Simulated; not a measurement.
# AlMgH (singlet): correlated methods under varied settings at angle Mg2–Al1–H3 = 64.9°

Aim: run AlMgH (singlet) at one geometry under a spread of methods and options, and see what each costs and gives.

Computed with an electronic-structure code, Gaussian basis. Level: the settings change from run to run.

12 further runs of the same task are left out: 5 that didn't finish, 7 set aside as unsound or not needed.

### 1 What is computed

The geometry derives from a PBE0/def2-TZVP stationary point (not a proven minimum). One angle is set to the value named; bond lengths are kept.

3 atoms, charge 0, spin multiplicity 1.

Atoms are counted from 1 here; the program's logs count them from 0.

Bond lengths: Al1–H3 1.697 Å.

Geometry (Å):

```csv
atom,x (Å),y (Å),z (Å)
Al1,0.00000,-0.05629,1.35750
Mg2,0.00000,0.00050,-1.53473
H3,0.00000,1.49487,0.66872
```

### 2 BCCD/6-31G

The input, in.yaml:

```yaml
crystal:
  periodic: [false, false, false]
  atoms:
    - {symbol: Al, position_ang: [0.000000, -0.056293, 1.357502]}
    - {symbol: Mg, position_ang: [0.000000, 0.000499, -1.534727]}
    - {symbol: H, position_ang: [0.000000, 1.494872, 0.668724]}
basis:
  gaussian: {orbitals: 6-31G}
magnetization: {spin_polarized: false}
hamiltonian: {xc: {name: B3LYP}}
correlation: {method: bccd, electrons: all}
output: {forces: true}
```

Run with:

```bash
$ dft run in.yaml --threads 1 --pin off --events-out ev --progress --plain --max-ram 2393MiB
```

What it wrote:

```text
Functional definition: B3LYP
  name "B3LYP"
  cite "Stephens, Devlin, Chabalowski & Frisch, J. Phys. Chem. 98, 11623 (1994) doi:10.1021/j100096a001"
  cite "Becke, Phys. Rev. A 38, 3098 (1988) doi:10.1103/PhysRevA.38.3098"
  cite "Lee, Yang & Parr, Phys. Rev. B 37, 785 (1988) doi:10.1103/PhysRevB.37.785"
  cite "Vosko, Wilk & Nusair, Can. J. Phys. 58, 1200 (1980) doi:10.1139/p80-159"
  parameter a0 = 0.2
  parameter ax = 0.72
  parameter ac = 0.81
  exchange = (1 - a0 - ax)*slater_x + ax*b88_x + a0*exact_x
  correlation = (1 - ac)*vwn_rpa_c + ac*lyp_c
302 factors; integrals over basis functions are off by at most 1.7e-4 eV
mean field evaluation 1: about -12055.5379 eV, gradient 9.9e0 eV
mean field evaluation 2: about -12055.5373 eV, gradient 9.9e0 eV
mean field evaluation 4: about -12056.1670 eV, gradient 1.8e0 eV
mean field evaluation 8: about -12056.1987 eV, gradient 8.0e-3 eV
mean field evaluation 16: about -12056.1987 eV, gradient 3.9e-7 eV
mean field -12056.19867387 eV, -443.0571292798 hartree, gradient 3.9e-7 eV, S^2 0.000000; 0 other end points of the search recorded, 0 dependent functions left out
reference -12027.56061847 eV, -442.0047001552 hartree; 13, 13 occupied and 15, 15 virtual orbitals, 302 factors
second order -1.77183226 eV of doubles, -0.17000048 eV of singles
cycle   1  -2.34361913 eV  change   -4.1e-1 eV  update   8.8e-2
cycle   2  -2.60836310 eV  change   -2.6e-1 eV  update   4.0e-2
cycle   3  -2.62472527 eV  change   -1.6e-2 eV  update   9.4e-3
cycle   4  -2.62808860 eV  change   -3.4e-3 eV  update   3.3e-3
cycle   5  -2.62873805 eV  change   -6.5e-4 eV  update   1.2e-3
cycle   6  -2.62825820 eV  change    4.8e-4 eV  update   5.0e-4
cycle   7  -2.62830971 eV  change   -5.2e-5 eV  update   2.4e-4
cycle   8  -2.62838782 eV  change   -7.8e-5 eV  update   1.1e-4
cycle   9  -2.62831375 eV  change    7.4e-5 eV  update   3.8e-5
cycle  10  -2.62832611 eV  change   -1.2e-5 eV  update   1.5e-5
cycle  11  -2.62832361 eV  change    2.5e-6 eV  update   5.8e-6
cycle  12  -2.62832562 eV  change   -2.0e-6 eV  update   2.1e-6
the calculation of the forces begins
Total energy: -12030.18894409 eV, -442.1012893403 hartree
Atom 0 at     0.000000    -0.056293     1.357502 Å, force     0.000000    -0.360077     0.620181 eV/Å
Atom 1 at     0.000000     0.000499    -1.534727 Å, force    -0.000000    -0.016959    -0.502792 eV/Å
Atom 2 at     0.000000     1.494872     0.668724 Å, force    -0.000000     0.377037    -0.117389 eV/Å
Dipole moment:     0.000000     0.067161    -0.142084 e Å
```

It took 2 s on 1 thread of Arm Neoverse V1, shared host.

From the report: correlation -2.6283 eV; largest double amplitude 0.16.

### 3 MP2 on RHF/6-31++G**

Edit in.yaml of step 2 so:

```diff
@@ -7,6 +7,5 @@
 basis:
-  gaussian: {orbitals: 6-31G}
+  gaussian: {orbitals: "6-31++G**"}
 magnetization: {spin_polarized: false}
-hamiltonian: {xc: {name: B3LYP}}
-correlation: {method: bccd, electrons: all}
+correlation: {method: mp2, electrons: outside_noble_gas}
 output: {forces: true}
```

Same command.

What it wrote:

```text
Functional definition: HF
  name "HF"
  cite "Fock, Z. Phys. 61, 126 (1930) doi:10.1007/BF01340294"
  parent pbe
  exchange = exact_x
  correlation = 0
414 factors; integrals over basis functions are off by at most 1.3e-3 eV
mean field evaluation 1: about -12027.8664 eV, gradient 7.0e0 eV
mean field evaluation 2: about -12027.8715 eV, gradient 7.0e0 eV
mean field evaluation 4: about -12028.2190 eV, gradient 5.2e-1 eV
mean field evaluation 8: about -12028.2227 eV, gradient 5.2e-4 eV
mean field -12028.22268938 eV, -442.0290308124 hartree, gradient 4.3e-6 eV, S^2 0.000000; 0 other end points of the search recorded, 0 dependent functions left out; unrestricted orbitals would lower it
10 core orbitals not correlated: weight in the atoms' cores, before any rotation towards them, 1.000 or more for the frozen orbitals, at most 0.000 for the correlated occupied ones
reference -12028.22268938 eV, -442.0290308124 hartree; 3, 3 occupied and 39, 39 virtual orbitals, 414 factors
second order -2.22869559 eV of doubles, -0.00000000 eV of singles
the calculation of the forces begins
mean field evaluation 16: about -12028.2165 eV, gradient 6.7e-2 eV
Total energy: -12030.45138497 eV, -442.1109338647 hartree
Atom 0 at     0.000000    -0.056293     1.357502 Å, force    -0.000000     0.163266     0.098344 eV/Å
Atom 1 at     0.000000     0.000499    -1.534727 Å, force     0.000000     0.010711    -0.161540 eV/Å
Atom 2 at     0.000000     1.494872     0.668724 Å, force     0.000000    -0.173977     0.063196 eV/Å
Dipole moment:    -0.000000     0.052687    -0.270345 e Å
```

Wall time 0.6 s (1 thread of Arm Neoverse V1, shared host).

### 4 CASCI(2,3)/6-31G

The input, in.yaml:

```yaml
crystal:
  periodic: [false, false, false]
  atoms:
    - {symbol: Al, position_ang: [0.000000, -0.056293, 1.357502]}
    - {symbol: Mg, position_ang: [0.000000, 0.000499, -1.534727]}
    - {symbol: H, position_ang: [0.000000, 1.494872, 0.668724]}
basis:
  gaussian: {orbitals: 6-31G}
correlation: {active_space: {window: {electrons: 2, orbitals: 3}, fixed_orbitals: true, states: [{multiplicity: 1, weights: [0.5, 0.5, 1, 0.5]}]}}
```

The command is unchanged.

What it wrote:

```text
Functional definition: HF
  name "HF"
  cite "Fock, Z. Phys. 61, 126 (1930) doi:10.1007/BF01340294"
  parent pbe
  exchange = exact_x
  correlation = 0
551 factors; integrals over basis functions are off by at most 2.2e-7 eV
mean field evaluation 1: about -12027.5687 eV, gradient 5.0e0 eV
mean field evaluation 2: about -12027.5730 eV, gradient 5.0e0 eV
mean field evaluation 4: about -12027.7697 eV, gradient 3.1e-1 eV
mean field evaluation 8: about -12027.7709 eV, gradient 1.7e-4 eV
mean field evaluation 16: about -12022.2563 eV, gradient 3.6e-1 eV
mean field evaluation 32: about -12027.7754 eV, gradient 6.5e-3 eV
mean field -12027.77088504 eV, -442.0124273093 hartree, gradient 2.5e-6 eV, S^2 0.000000; 3 other end points of the search recorded, 0 dependent functions left out
reference -12027.77088504 eV, -442.0124273093 hartree; 13, 13 occupied and 15, 15 virtual orbitals, 551 factors
state -12028.01029022 eV, -442.0212252872 hartree
state -12025.04551461 eV, -441.9122717933 hartree
state -12023.95985412 eV, -441.8723745060 hartree
state -12021.77198123 eV, -441.7919716606 hartree
Total energy: -12024.54949886 eV, -441.8940435506 hartree
```

It took 0.36 s on 1 thread of Arm Neoverse V1, shared host.

From the report: 5 determinants; active occupations (of the averaged states) 1.01, 0.59, 0.40.

### 5 NEVPT2(2,4)/def2-mTZVP

The input, in.yaml:

```yaml
crystal:
  periodic: [false, false, false]
  atoms:
    - {symbol: Al, position_ang: [0.000000, -0.056293, 1.357502]}
    - {symbol: Mg, position_ang: [0.000000, 0.000499, -1.534727]}
    - {symbol: H, position_ang: [0.000000, 1.494872, 0.668724]}
basis:
  gaussian: {orbitals: def2-mTZVP}
correlation: {method: sc_nevpt2, electrons: valence, active_space: {window: {electrons: 2, orbitals: 4}}}
```

Launched as before.

What it wrote:

```text
Functional definition: HF
  name "HF"
  cite "Fock, Z. Phys. 61, 126 (1930) doi:10.1007/BF01340294"
  parent pbe
  exchange = exact_x
  correlation = 0
375 factors; integrals over basis functions are off by at most 4.8e-4 eV
mean field evaluation 1: about -12028.5081 eV, gradient 6.3e0 eV
mean field evaluation 2: about -12028.5096 eV, gradient 6.3e0 eV
mean field evaluation 4: about -12028.7765 eV, gradient 4.6e-1 eV
mean field evaluation 8: about -12028.7788 eV, gradient 4.9e-4 eV
mean field -12028.77882261 eV, -442.0494683316 hartree, gradient 5.1e-6 eV, S^2 0.000000; 0 other end points of the search recorded, 0 dependent functions left out; unrestricted orbitals would lower it
reference -12028.77882261 eV, -442.0494683316 hartree; 13, 13 occupied and 26, 26 virtual orbitals, 375 factors
state -12029.55459193 eV, -442.0779773284 hartree
state -12029.55459193 eV, -442.0779773284 hartree; corrected -12032.63600412 eV, -442.1912171379 hartree
Total energy: -12032.63600412 eV, -442.1912171379 hartree
```

It took 0.57 s on 1 thread of Arm Neoverse V1, shared host.

From the report: 10 determinants; active occupations 1.89, 0.06, 0.04, 0.01.

### 6 NEVPT2(8,5)/6-31G

Edit in.yaml of step 5 so:

```diff
@@ -7,3 +7,3 @@
 basis:
-  gaussian: {orbitals: def2-mTZVP}
-correlation: {method: sc_nevpt2, electrons: valence, active_space: {window: {electrons: 2, orbitals: 4}}}
+  gaussian: {orbitals: 6-31G}
+correlation: {method: sc_nevpt2, electrons: all, active_space: {window: {electrons: 8, orbitals: 5}}}
```

Same command.

What it wrote:

```text
Functional definition: HF
  name "HF"
  cite "Fock, Z. Phys. 61, 126 (1930) doi:10.1007/BF01340294"
  parent pbe
  exchange = exact_x
  correlation = 0
302 factors; integrals over basis functions are off by at most 1.7e-4 eV
mean field evaluation 1: about -12027.5688 eV, gradient 5.0e0 eV
mean field evaluation 2: about -12027.5730 eV, gradient 5.0e0 eV
mean field evaluation 4: about -12027.7697 eV, gradient 3.1e-1 eV
mean field evaluation 8: about -12027.7708 eV, gradient 1.3e-4 eV
mean field evaluation 16: about -12022.2559 eV, gradient 3.6e-1 eV
mean field evaluation 32: about -12018.5175 eV, gradient 6.0e0 eV
mean field -12027.77083207 eV, -442.0124253626 hartree, gradient 2.0e-6 eV, S^2 0.000000; 3 other end points of the search recorded, 0 dependent functions left out; unrestricted orbitals would lower it
reference -12027.77083207 eV, -442.0124253626 hartree; 13, 13 occupied and 15, 15 virtual orbitals, 302 factors
state -12028.18407011 eV, -442.0276115807 hartree
state -12028.18407011 eV, -442.0276115807 hartree; corrected -12029.29932150 eV, -442.0685963132 hartree
state -12028.11148336 eV, -442.0249440668 hartree
state -12028.11148336 eV, -442.0249440668 hartree; corrected -12029.21071621 eV, -442.0653401289 hartree
state -12028.18407011 eV, -442.0276115807 hartree; corrected -12029.29932150 eV, -442.0685963132 hartree
WARN: 2 active orbitals are nearly empty or full. The corrections depend on them more than the energy does, and are more stable in an active space without them
Total energy: -12029.29932150 eV, -442.0685963132 hartree
```

Run time: 1.1 s. Hardware: 1 thread of Arm Neoverse V1, shared host.

From the report: 25 determinants; active occupations 2.00, 2.00, 2.00, 1.90, 0.11. The report marks this result as in doubt.

### 7 CCSDT on UHF/def2-mTZVP

The input, in.yaml:

```yaml
crystal:
  periodic: [false, false, false]
  atoms:
    - {symbol: Al, position_ang: [0.000000, -0.056293, 1.357502]}
    - {symbol: Mg, position_ang: [0.000000, 0.000499, -1.534727]}
    - {symbol: H, position_ang: [0.000000, 1.494872, 0.668724]}
basis:
  gaussian: {orbitals: def2-mTZVP}
magnetization: {spin_polarized: true, initial_magnetization: 0}
correlation: {method: ccsdt, electrons: outside_noble_gas}
scf: {omitted_lower_state_checks: [cluster_reference]}
```

The command is unchanged.

What it wrote:

```text
Functional definition: HF
  name "HF"
  cite "Fock, Z. Phys. 61, 126 (1930) doi:10.1007/BF01340294"
  parent pbe
  exchange = exact_x
  correlation = 0
these checks for a lower state are left out or cut short: cluster_reference
659 factors; integrals over basis functions are off by at most 1.4e-7 eV
mean field evaluation 1: about -12028.4823 eV, gradient 4.4e0 eV
mean field evaluation 2: about -12028.5096 eV, gradient 4.5e0 eV
mean field evaluation 4: about -12028.7762 eV, gradient 3.2e-1 eV
mean field evaluation 8: about -12028.7788 eV, gradient 2.4e-3 eV
mean field evaluation 16: about -12028.7939 eV, gradient 3.1e-1 eV
mean field evaluation 32: about -12028.7980 eV, gradient 5.4e-7 eV
mean field evaluation 64: about -12028.7976 eV, gradient 3.0e-2 eV
mean field -12028.79803041 eV, -442.0501742053 hartree, gradient 2.9e-7 eV, S^2 0.233572; 8 other end points of the search recorded, 0 dependent functions left out
10 core orbitals not correlated: weight in the atoms' cores, before any rotation towards them, 1.000 or more for the frozen orbitals, at most 0.000 for the correlated occupied ones
reference -12028.79803041 eV, -442.0501742053 hartree; 3, 3 occupied and 26, 26 virtual orbitals, 659 factors
second order -1.55640625 eV of doubles, -0.00000000 eV of singles
cycle   1  -1.98151915 eV  change   -4.3e-1 eV  update   9.1e-2
cycle   2  -2.31757610 eV  change   -3.4e-1 eV  update   5.8e-2
cycle   3  -2.40293696 eV  change   -8.5e-2 eV  update   3.7e-2
cycle   4  -2.46803315 eV  change   -6.5e-2 eV  update   2.4e-2
cycle   5  -2.47778016 eV  change   -9.7e-3 eV  update   1.0e-2
cycle   6  -2.47656676 eV  change    1.2e-3 eV  update   3.0e-3
cycle   7  -2.47894441 eV  change   -2.4e-3 eV  update   1.4e-3
cycle   8  -2.47903788 eV  change   -9.3e-5 eV  update   6.3e-4
cycle   9  -2.47887799 eV  change    1.6e-4 eV  update   3.0e-4
cycle  10  -2.47901506 eV  change   -1.4e-4 eV  update   1.3e-4
cycle  11  -2.47901097 eV  change    4.1e-6 eV  update   6.1e-5
cycle  12  -2.47900595 eV  change    5.0e-6 eV  update   3.0e-5
cycle  13  -2.47899476 eV  change    1.1e-5 eV  update   1.2e-5
cycle  14  -2.47898929 eV  change    5.5e-6 eV  update   5.7e-6
cycle  15  -2.47899115 eV  change   -1.9e-6 eV  update   2.3e-6
cycle  16  -2.47899240 eV  change   -1.3e-6 eV  update   1.1e-6
cycle  17  -2.47899282 eV  change   -4.2e-7 eV  update   4.5e-7
Total energy: -12031.27702323 eV, -442.1412755112 hartree
Checks for a lower state left out: cluster_reference
```

Wall time 3.1 s (1 thread of Arm Neoverse V1, shared host).

From the report: ⟨S²⟩ of the determinant 0.234 (pure singlet: 0.00); correlation -2.4790 eV; T1 0.084; largest double amplitude 0.16.

(Continued in part 2 of 2.)
